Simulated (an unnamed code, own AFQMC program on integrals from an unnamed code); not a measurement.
# SiH2O (triplet): quantum Monte Carlo beside coupled cluster at distance O1–H3 along a hydrogen transfer = 0.960 Å, cc-pVTZ

How near does AFQMC come to the top of the ladder for SiH2O (triplet)?


Plan: CCSD(T) on UHF; PBE (unrestricted); r2SCAN (unrestricted); CCSDT(Q) on UHF; PBE0 (unrestricted); CCSD(T) on UHF; B3LYP (unrestricted); CCSD(T) on UHF; wB97M-V (unrestricted); B2PLYP (unrestricted); Phaseless AFQMC, CISD trial on UHF.

## (1) The geometry

The geometry derives from fragments relaxed apart (PBE0/def2-TZVP) and kept rigid, so it is no stationary point. A hydrogen atom is moved between rigid fragments.

4 atoms, charge 0, spin multiplicity 3.

Atoms are counted from 1 here; the program's logs count them from 0.

Bond lengths: O1–H2 0.960 Å, O1–H3 0.960 Å. Angles: H2–O1–H3 105.1°.

## (2) CCSD(T) on UHF

The input, in.yaml:

```yaml
crystal:
  periodic: [false, false, false]
  atoms:
    - {symbol: O, position_ang: [-0.862555, -0.231644, 0.000000]}
    - {symbol: H, position_ang: [-1.111864, 0.694932, 0.000000]}
    - {symbol: H, position_ang: [0.096974, -0.231644, 0.000000]}
    - {symbol: Si, position_ang: [1.877445, -0.231644, 0.000000]}
basis:
  gaussian: {orbitals: cc-pVTZ}
magnetization: {spin_polarized: true, initial_magnetization: 2}
correlation: {method: ccsd_t, electrons: outside_noble_gas, hamiltonian_folder: ham}
```

Started as:

```
$ dft run in.yaml --threads 1 --pin off --events-out ev --progress --plain --max-ram 16896MiB --backend cuda --devices 0, --max-vram 18GiB
```

Log:

```text
Functional definition: HF
  name "HF"
  cite "Fock, Z. Phys. 61, 126 (1930) doi:10.1007/BF01340294"
  parent pbe
  exchange = exact_x
  correlation = 0
550 factors; integrals over basis functions are off by at most 1.3e-3 eV
mean field evaluation 1: about -9925.7148 eV, gradient 2.6e1 eV
mean field evaluation 2: about -9925.7191 eV, gradient 2.6e1 eV
mean field evaluation 4: about -9928.7053 eV, gradient 2.2e0 eV
mean field evaluation 8: about -9928.7796 eV, gradient 1.3e-1 eV
mean field evaluation 16: about -9928.7801 eV, gradient 5.2e-1 eV
mean field evaluation 32: about -9928.8637 eV, gradient 3.4e-2 eV
mean field evaluation 64: about -9928.7800 eV, gradient 1.9e-5 eV
mean field evaluation 96: about -9928.8350 eV, gradient 1.3e0 eV
mean field evaluation 128: about -9928.7800 eV, gradient 1.9e-5 eV
mean field evaluation 160: about -9928.7800 eV, gradient 3.5e-2 eV
mean field evaluation 192: about -9924.3495 eV, gradient 1.8e-1 eV
mean field evaluation 224: about -9923.8580 eV, gradient 3.8e-3 eV
mean field evaluation 256: about -9923.0948 eV, gradient 2.8e-1 eV
mean field evaluation 288: about -9928.8633 eV, gradient 2.4e-2 eV
mean field evaluation 320: about -9928.7206 eV, gradient 2.7e-2 eV
mean field evaluation 352: about -9923.8511 eV, gradient 8.9e-2 eV
mean field evaluation 384: about -9923.9908 eV, gradient 5.3e0 eV
mean field evaluation 416: about -9928.8634 eV, gradient 2.3e-2 eV
mean field evaluation 448: about -9928.7206 eV, gradient 2.5e-4 eV
mean field evaluation 480: about -9924.3945 eV, gradient 2.4e-1 eV
mean field -9928.86389172 eV, -364.8790179951 hartree, gradient 2.0e-6 eV, S^2 2.016385; 14 other end points of the search recorded, 0 dependent functions left out
determinant -9928.86389172 eV, -364.8790179951 hartree, with singles and doubles -9938.48846101 eV, -365.2327143928 hartree
determinant -9928.77998634 eV, -364.8759345293 hartree, with singles and doubles -9938.45512271 eV, -365.2314892326 hartree
determinant -9928.72062997 eV, -364.8737532229 hartree, with singles and doubles -9938.39028103 eV, -365.2291063451 hartree
determinant -9928.86389172 eV, -364.8790179951 hartree, with singles and doubles -9938.41222492 eV, -365.2299127682 hartree
determinant -9928.77998634 eV, -364.8759345293 hartree, with singles and doubles -9938.37712714 eV, -365.2286229483 hartree
determinant -9928.72062997 eV, -364.8737532229 hartree, with singles and doubles -9938.31042440 eV, -365.2261716681 hartree
6 core orbitals not correlated: weight in the atoms' cores, before any rotation towards them, 1.000 or more for the frozen orbitals, at most 0.000 for the correlated occupied ones
reference -9928.86389172 eV, -364.8790179951 hartree; 7, 5 occupied and 79, 81 virtual orbitals, 550 factors
second order -8.95968517 eV of doubles, -0.00000000 eV of singles
cycle   1  -9.54833134 eV  change    1.9e-6 eV  update   3.6e-6
perturbative correction -0.33545195 eV, -0.0123276317 hartree
Total energy: -9938.74767500 eV, -365.2422403313 hartree
```

Run time: 10 s. Hardware: 1 × NVIDIA H100 80GB HBM3 with 1 thread of AMD EPYC 7R13 (Zen 3), shared host; peak host memory 0.82 GiB.

From the report: ⟨S²⟩ of the determinant 2.016 (pure triplet: 2.00); correlation -9.8838 eV; T1 0.013; largest double amplitude 0.07.

This run also writes the integrals to the folder ham.

## (3) PBE (unrestricted)

Edit in.yaml of step 2 so:

```diff
@@ -10,2 +10,3 @@
 magnetization: {spin_polarized: true, initial_magnetization: 2}
-correlation: {method: ccsd_t, electrons: outside_noble_gas, hamiltonian_folder: ham}
+hamiltonian: {xc: {name: PBE}}
+output: {orbitals: {seedname: orbitals}}
```

Started as:

```
$ dft run in.yaml --threads 1 --pin off --events-out ev --progress --plain --max-ram 5632MiB --backend cpu
```

Log:

```text
Functional definition: PBE
  name "PBE"
  cite "Perdew, Burke & Ernzerhof, Phys. Rev. Lett. 77, 3865 (1996) doi:10.1103/PhysRevLett.77.3865"
  parent pbe
  parameter kappa = 0.804
  parameter beta = 0.06672455060314922
  exchange = pbe_x(kappa = kappa, mu = beta*pi^2/3)
  correlation = pbe_c(beta = beta)
562 factors; their error is unknown
mean field evaluation 1: about -9941.5503 eV, gradient 4.4e1 eV
mean field evaluation 2: about -9811.9602 eV, gradient 1.3e2 eV
mean field evaluation 4: about -9947.8964 eV, gradient 5.9e0 eV
mean field evaluation 8: about -9948.1185 eV, gradient 1.3e-1 eV
mean field evaluation 16: about -9948.0910 eV, gradient 1.0e-4 eV
mean field evaluation 32: about -9948.1098 eV, gradient 1.8e-5 eV
mean field evaluation 64: about -9947.9898 eV, gradient 1.1e-1 eV
mean field evaluation 96: about -9948.0910 eV, gradient 1.6e-6 eV
mean field evaluation 128: about -9948.0797 eV, gradient 1.5e-1 eV
mean field -9948.10976014 eV, -365.5862906142 hartree, gradient 4.8e-6 eV, S^2 2.004645; 10 other end points of the search recorded, 0 dependent functions left out
reference -9948.10978970 eV, -365.5862917003 hartree; 13, 11 occupied and 79, 81 virtual orbitals, 562 factors
Total energy: -9948.10978970 eV, -365.5862917003 hartree
```

It took 11 s on 1 thread of AMD EPYC 7R13 (Zen 3), shared host; peak memory 0.74 GiB.

From the report: ⟨S²⟩ of the determinant 2.005 (pure triplet: 2.00).

## (4) r2SCAN (unrestricted)

Edit in.yaml of step 3 so:

```diff
@@ -10,3 +10,2 @@
 magnetization: {spin_polarized: true, initial_magnetization: 2}
-hamiltonian: {xc: {name: PBE}}
-output: {orbitals: {seedname: orbitals}}
+hamiltonian: {xc: {name: r2SCAN}}
```

Launched as before.

Log:

```text
Functional definition: r2SCAN
  name "r2SCAN"
  cite "Furness, Kaplan, Ning, Perdew & Sun, J. Phys. Chem. Lett. 11, 8208 (2020) doi:10.1021/acs.jpclett.0c02405"
  cite "Furness, Kaplan, Ning, Perdew & Sun, J. Phys. Chem. Lett. 11, 9248 (2020) doi:10.1021/acs.jpclett.0c03077"
  parent r2scan
  parameter k0 = 0.174
  parameter k1 = 0.065
  parameter a1 = 4.9479
  exchange = r2scan_x(k0 = k0, k1 = k1, a1 = a1)
  correlation = r2scan_c
562 factors; their error is unknown
mean field evaluation 1: about -9946.7707 eV, gradient 4.1e1 eV
mean field evaluation 2: about -9842.4684 eV, gradient 1.2e2 eV
mean field evaluation 4: about -9952.4266 eV, gradient 3.7e0 eV
mean field evaluation 8: about -9952.4720 eV, gradient 1.9e-1 eV
mean field evaluation 16: about -9952.4722 eV, gradient 1.6e-4 eV
mean field evaluation 32: about -9952.5097 eV, gradient 1.8e-5 eV
mean field evaluation 64: about -9952.5018 eV, gradient 1.6e-5 eV
mean field evaluation 96: about -9952.0494 eV, gradient 6.1e0 eV
mean field evaluation 128: about -9952.4975 eV, gradient 4.8e-1 eV
mean field -9952.50965311 eV, -365.7479836984 hartree, gradient 5.4e-6 eV, S^2 2.010296; 10 other end points of the search recorded, 0 dependent functions left out
reference -9952.50966303 eV, -365.7479840630 hartree; 13, 11 occupied and 79, 81 virtual orbitals, 562 factors
Total energy: -9952.50966303 eV, -365.7479840630 hartree
```

Run time: 24 s. Hardware: 1 thread of AMD EPYC 7R13 (Zen 3), shared host; peak memory 0.74 GiB.

From the report: ⟨S²⟩ of the determinant 2.010 (pure triplet: 2.00).

## (5) CCSDT(Q) on UHF

Edit in.yaml of step 4 so:

```diff
@@ -10,2 +10,2 @@
 magnetization: {spin_polarized: true, initial_magnetization: 2}
-hamiltonian: {xc: {name: r2SCAN}}
+correlation: {method: ccsdt_q, electrons: outside_noble_gas}
```

Started as:

```
$ dft run in.yaml --threads 1 --pin off --events-out ev --progress --plain --max-ram 16896MiB --backend cuda --devices 0, --max-vram 18GiB
```

Log:

```text
Functional definition: HF
  name "HF"
  cite "Fock, Z. Phys. 61, 126 (1930) doi:10.1007/BF01340294"
  parent pbe
  exchange = exact_x
  correlation = 0
1123 factors; integrals over basis functions are off by at most 2.0e-7 eV
mean field evaluation 1: about -9925.7167 eV, gradient 2.6e1 eV
mean field evaluation 2: about -9925.7196 eV, gradient 2.6e1 eV
mean field evaluation 4: about -9928.7049 eV, gradient 2.2e0 eV
mean field evaluation 8: about -9928.7796 eV, gradient 1.3e-1 eV
mean field evaluation 16: about -9928.7799 eV, gradient 5.2e-1 eV
mean field evaluation 32: about -9928.8639 eV, gradient 1.0e-2 eV
mean field evaluation 64: about -9928.7800 eV, gradient 9.6e-7 eV
mean field evaluation 96: about -9928.8601 eV, gradient 7.0e-2 eV
mean field evaluation 128: about -9928.7800 eV, gradient 9.6e-7 eV
mean field evaluation 160: about -9928.7800 eV, gradient 1.1e-2 eV
mean field evaluation 192: about -9924.3511 eV, gradient 9.5e-2 eV
mean field evaluation 224: about -9923.8387 eV, gradient 7.3e-1 eV
mean field evaluation 256: about -9923.0880 eV, gradient 5.2e-3 eV
mean field evaluation 288: about -9928.8639 eV, gradient 1.7e-3 eV
mean field evaluation 320: about -9923.8556 eV, gradient 3.9e-1 eV
mean field evaluation 352: about -9923.8509 eV, gradient 2.3e-3 eV
mean field evaluation 384: about -9924.2486 eV, gradient 3.9e-2 eV
mean field evaluation 416: about -9928.8639 eV, gradient 1.6e-3 eV
mean field evaluation 448: about -9924.2690 eV, gradient 1.4e-1 eV
mean field evaluation 480: about -9924.4001 eV, gradient 1.4e-2 eV
mean field -9928.86392484 eV, -364.8790192122 hartree, gradient 1.6e-6 eV, S^2 2.016385; 14 other end points of the search recorded, 0 dependent functions left out
determinant -9928.86392484 eV, -364.8790192122 hartree, with singles and doubles -9938.48851965 eV, -365.2327165477 hartree
determinant -9928.78001150 eV, -364.8759354540 hartree, with singles and doubles -9938.45517474 eV, -365.2314911450 hartree
determinant -9928.72065533 eV, -364.8737541547 hartree, with singles and doubles -9938.39033160 eV, -365.2291082033 hartree
determinant -9928.86392484 eV, -364.8790192122 hartree, with singles and doubles -9938.41225525 eV, -365.2299138826 hartree
determinant -9928.78001150 eV, -364.8759354540 hartree, with singles and doubles -9938.37714824 eV, -365.2286237237 hartree
determinant -9928.72065533 eV, -364.8737541547 hartree, with singles and doubles -9938.31044518 eV, -365.2261724314 hartree
6 core orbitals not correlated: weight in the atoms' cores, before any rotation towards them, 1.000 or more for the frozen orbitals, at most 0.000 for the correlated occupied ones
reference -9928.86392484 eV, -364.8790192122 hartree; 7, 5 occupied and 79, 81 virtual orbitals, 1123 factors
second order -8.95971505 eV of doubles, -0.00000000 eV of singles
cycle   1  -9.23487246 eV  change   -2.8e-1 eV  update   8.4e-2
cycle   2  -9.70821292 eV  change   -4.7e-1 eV  update   4.0e-2
cycle   3  -9.94391234 eV  change   -2.4e-1 eV  update   2.1e-2
cycle   4  -9.91739162 eV  change    2.7e-2 eV  update   7.0e-3
cycle   5  -9.89988679 eV  change    1.8e-2 eV  update   3.8e-3
cycle   6  -9.90325682 eV  change   -3.4e-3 eV  update   1.9e-3
cycle   7  -9.90729645 eV  change   -4.0e-3 eV  update   1.0e-3
cycle   8  -9.90714835 eV  change    1.5e-4 eV  update   7.9e-4
cycle   9  -9.90651654 eV  change    6.3e-4 eV  update   6.8e-4
cycle  10  -9.90698666 eV  change   -4.7e-4 eV  update   6.5e-4
cycle  11  -9.90657853 eV  change    4.1e-4 eV  update   6.3e-4
cycle  12  -9.90673632 eV  change   -1.6e-4 eV  update   6.0e-4
cycle  13  -9.90690619 eV  change   -1.7e-4 eV  update   5.6e-4
cycle  14  -9.90697555 eV  change   -6.9e-5 eV  update   5.0e-4
cycle  15  -9.90672181 eV  change    2.5e-4 eV  update   4.0e-4
cycle  16  -9.90695968 eV  change   -2.4e-4 eV  update   2.7e-4
cycle  17  -9.90719519 eV  change   -2.4e-4 eV  update   2.0e-4
cycle  18  -9.90720612 eV  change   -1.1e-5 eV  update   1.2e-4
cycle  19  -9.90719265 eV  change    1.3e-5 eV  update   6.8e-5
cycle  20  -9.90719769 eV  change   -5.0e-6 eV  update   4.3e-5
cycle  21  -9.90718588 eV  change    1.2e-5 eV  update   2.5e-5
cycle  22  -9.90717672 eV  change    9.2e-6 eV  update   1.5e-5
cycle  23  -9.90718288 eV  change   -6.2e-6 eV  update   8.8e-6
cycle  24  -9.90718721 eV  change   -4.3e-6 eV  update   5.0e-6
cycle  25  -9.90718575 eV  change    1.5e-6 eV  update   2.7e-6
cycle  26  -9.90718623 eV  change   -4.8e-7 eV  update   1.6e-6
cycle  27  -9.90718660 eV  change   -3.7e-7 eV  update   9.8e-7
perturbative correction -0.01662549 eV, -0.0006109753 hartree
Total energy: -9938.78773693 eV, -365.2437125798 hartree
```

It took 28 s on 1 × NVIDIA H100 80GB HBM3 with 1 thread of AMD EPYC 7R13 (Zen 3), shared host; peak host memory 1.1 GiB.

From the report: ⟨S²⟩ of the determinant 2.016 (pure triplet: 2.00); correlation -9.9238 eV; T1 0.018; largest double amplitude 0.08.

## (6) PBE0 (unrestricted)

Edit in.yaml of step 5 so:

```diff
@@ -10,2 +10,3 @@
 magnetization: {spin_polarized: true, initial_magnetization: 2}
-correlation: {method: ccsdt_q, electrons: outside_noble_gas}
+hamiltonian: {xc: {name: PBE0}}
+output: {orbitals: {seedname: orbitals}}
```

Started as:

```
$ dft run in.yaml --threads 1 --pin off --events-out ev --progress --plain --max-ram 5632MiB --backend cpu
```

Log:

```text
Functional definition: PBE0
  name "PBE0"
  cite "Adamo & Barone, J. Chem. Phys. 110, 6158 (1999) doi:10.1063/1.478522"
  cite "Perdew, Burke & Ernzerhof, Phys. Rev. Lett. 77, 3865 (1996) doi:10.1103/PhysRevLett.77.3865"
  parent pbe
  parameter a = 0.25
  parameter kappa = 0.804
  parameter beta = 0.06672455060314922
  exchange = (1 - a)*pbe_x(kappa = kappa, mu = beta*pi^2/3) + a*exact_x
  correlation = pbe_c(beta = beta)
571 factors; their error is unknown
mean field evaluation 1: about -9943.7823 eV, gradient 3.8e1 eV
mean field evaluation 2: about -9877.4703 eV, gradient 1.0e2 eV
mean field evaluation 4: about -9948.6853 eV, gradient 2.9e0 eV
mean field evaluation 8: about -9948.7523 eV, gradient 3.4e-2 eV
mean field evaluation 16: about -9948.7524 eV, gradient 2.3e-5 eV
mean field evaluation 32: about -9948.7668 eV, gradient 1.3e-5 eV
mean field -9948.76683511 eV, -365.6104376740 hartree, gradient 2.2e-6 eV, S^2 2.006067; 6 other end points of the search recorded, 0 dependent functions left out
reference -9948.76685714 eV, -365.6104384836 hartree; 13, 11 occupied and 79, 81 virtual orbitals, 571 factors
Total energy: -9948.76685714 eV, -365.6104384836 hartree
```

It took 7 s on 1 thread of AMD EPYC 7R13 (Zen 3), shared host; peak memory 0.74 GiB.

From the report: ⟨S²⟩ of the determinant 2.006 (pure triplet: 2.00).

## (7) CCSD(T) on UHF

Edit in.yaml of step 6 so:

```diff
@@ -8,5 +8,4 @@
 basis:
-  gaussian: {orbitals: cc-pVTZ}
+  gaussian: {orbitals: def2-TZVPP}
 magnetization: {spin_polarized: true, initial_magnetization: 2}
-hamiltonian: {xc: {name: PBE0}}
-output: {orbitals: {seedname: orbitals}}
+correlation: {method: ccsd_t, electrons: outside_noble_gas}
```

Started as:

```
$ dft run in.yaml --threads 1 --pin off --events-out ev --progress --plain --max-ram 16896MiB --backend cuda --devices 0, --max-vram 18GiB
```

Log:

```text
Functional definition: HF
  name "HF"
  cite "Fock, Z. Phys. 61, 126 (1930) doi:10.1007/BF01340294"
  parent pbe
  exchange = exact_x
  correlation = 0
611 factors; integrals over basis functions are off by at most 1.3e-3 eV
mean field evaluation 1: about -9925.6316 eV, gradient 2.6e1 eV
mean field evaluation 2: about -9925.6369 eV, gradient 2.6e1 eV
mean field evaluation 4: about -9928.6866 eV, gradient 2.3e0 eV
mean field evaluation 8: about -9928.7642 eV, gradient 1.5e-1 eV
mean field evaluation 16: about -9928.7636 eV, gradient 5.4e-1 eV
mean field evaluation 32: about -9928.8373 eV, gradient 1.1e-2 eV
mean field evaluation 64: about -9928.7646 eV, gradient 5.3e-4 eV
mean field evaluation 96: about -9928.8084 eV, gradient 1.4e0 eV
mean field evaluation 128: about -9928.7646 eV, gradient 2.7e-5 eV
mean field evaluation 160: about -9928.7618 eV, gradient 5.3e-1 eV
mean field evaluation 192: about -9924.2893 eV, gradient 1.3e0 eV
mean field evaluation 224: about -9923.8301 eV, gradient 2.7e-2 eV
mean field evaluation 256: about -9923.1113 eV, gradient 5.5e-1 eV
mean field evaluation 288: about -9928.8284 eV, gradient 7.2e-1 eV
mean field evaluation 320: about -9928.7077 eV, gradient 3.7e-2 eV
mean field evaluation 352: about -9923.8301 eV, gradient 2.3e-2 eV
mean field evaluation 384: about -9924.3155 eV, gradient 2.5e-1 eV
mean field evaluation 416: about -9924.2215 eV, gradient 2.0e-3 eV
mean field evaluation 448: about -9928.7085 eV, gradient 3.7e-2 eV
mean field evaluation 480: about -9924.2958 eV, gradient 1.3e0 eV
mean field evaluation 512: about -9924.3723 eV, gradient 1.2e-3 eV
mean field -9928.83726936 eV, -364.8780396413 hartree, gradient 1.5e-6 eV, S^2 2.016982; 14 other end points of the search recorded, 0 dependent functions left out
determinant -9928.83726936 eV, -364.8780396413 hartree, with singles and doubles -9938.44527432 eV, -365.2311273110 hartree
determinant -9928.76464409 eV, -364.8753707121 hartree, with singles and doubles -9938.42667667 eV, -365.2304438602 hartree
determinant -9928.70481869 eV, -364.8731721690 hartree, with singles and doubles -9938.36235862 eV, -365.2280802153 hartree
determinant -9928.83726936 eV, -364.8780396413 hartree, with singles and doubles -9938.37153024 eV, -365.2284172663 hartree
determinant -9928.76464409 eV, -364.8753707121 hartree, with singles and doubles -9938.35150906 eV, -365.2276815014 hartree
determinant -9928.70481869 eV, -364.8731721690 hartree, with singles and doubles -9938.28472112 eV, -365.2252270897 hartree
6 core orbitals not correlated: weight in the atoms' cores, before any rotation towards them, 1.000 or more for the frozen orbitals, at most 0.000 for the correlated occupied ones
reference -9928.83726936 eV, -364.8780396413 hartree; 7, 5 occupied and 88, 90 virtual orbitals, 611 factors
second order -8.93800990 eV of doubles, -0.00000000 eV of singles
cycle   1  -9.53425804 eV  change    2.8e-6 eV  update   3.8e-6
perturbative correction -0.33483721 eV, -0.0123050404 hartree
Total energy: -9938.70636461 eV, -365.2407222021 hartree
```

Wall time 8 s (1 × NVIDIA H100 80GB HBM3 with 1 thread of AMD EPYC 7R13 (Zen 3), shared host); peak host memory 0.82 GiB.

From the report: ⟨S²⟩ of the determinant 2.017 (pure triplet: 2.00); correlation -9.8691 eV; T1 0.013; largest double amplitude 0.07.

## (8) B3LYP (unrestricted)

Edit in.yaml of step 7 so:

```diff
@@ -8,4 +8,4 @@
 basis:
-  gaussian: {orbitals: def2-TZVPP}
+  gaussian: {orbitals: cc-pVTZ}
 magnetization: {spin_polarized: true, initial_magnetization: 2}
-correlation: {method: ccsd_t, electrons: outside_noble_gas}
+hamiltonian: {xc: {name: B3LYP}}
```

Started as:

```
$ dft run in.yaml --threads 1 --pin off --events-out ev --progress --plain --max-ram 5632MiB --backend cpu
```

Log:

```text
Functional definition: B3LYP
  name "B3LYP"
  cite "Stephens, Devlin, Chabalowski & Frisch, J. Phys. Chem. 98, 11623 (1994) doi:10.1021/j100096a001"
  cite "Becke, Phys. Rev. A 38, 3098 (1988) doi:10.1103/PhysRevA.38.3098"
  cite "Lee, Yang & Parr, Phys. Rev. B 37, 785 (1988) doi:10.1103/PhysRevB.37.785"
  cite "Vosko, Wilk & Nusair, Can. J. Phys. 58, 1200 (1980) doi:10.1139/p80-159"
  parameter a0 = 0.2
  parameter ax = 0.72
  parameter ac = 0.81
  exchange = (1 - a0 - ax)*slater_x + ax*b88_x + a0*exact_x
  correlation = (1 - ac)*vwn_rpa_c + ac*lyp_c
571 factors; their error is unknown
mean field evaluation 1: about -9949.3039 eV, gradient 4.1e1 eV
mean field evaluation 2: about -9868.2883 eV, gradient 1.1e2 eV
mean field evaluation 4: about -9954.8467 eV, gradient 3.4e0 eV
mean field evaluation 8: about -9954.8929 eV, gradient 4.5e-2 eV
mean field evaluation 16: about -9954.9136 eV, gradient 3.2e-5 eV
mean field evaluation 32: about -9954.9196 eV, gradient 6.4e-5 eV
mean field evaluation 64: about -9954.8984 eV, gradient 1.8e-3 eV
mean field evaluation 96: about -9954.6999 eV, gradient 3.5e0 eV
mean field -9954.91957487 eV, -365.8365466895 hartree, gradient 3.1e-6 eV, S^2 2.004299; 10 other end points of the search recorded, 0 dependent functions left out
reference -9954.91975579 eV, -365.8365533384 hartree; 13, 11 occupied and 79, 81 virtual orbitals, 571 factors
Total energy: -9954.91975579 eV, -365.8365533384 hartree
```

It took 12 s on 1 thread of AMD EPYC 7R13 (Zen 3), shared host; peak memory 0.74 GiB.

From the report: ⟨S²⟩ of the determinant 2.004 (pure triplet: 2.00).

(Part 1 of 2 ends here.)
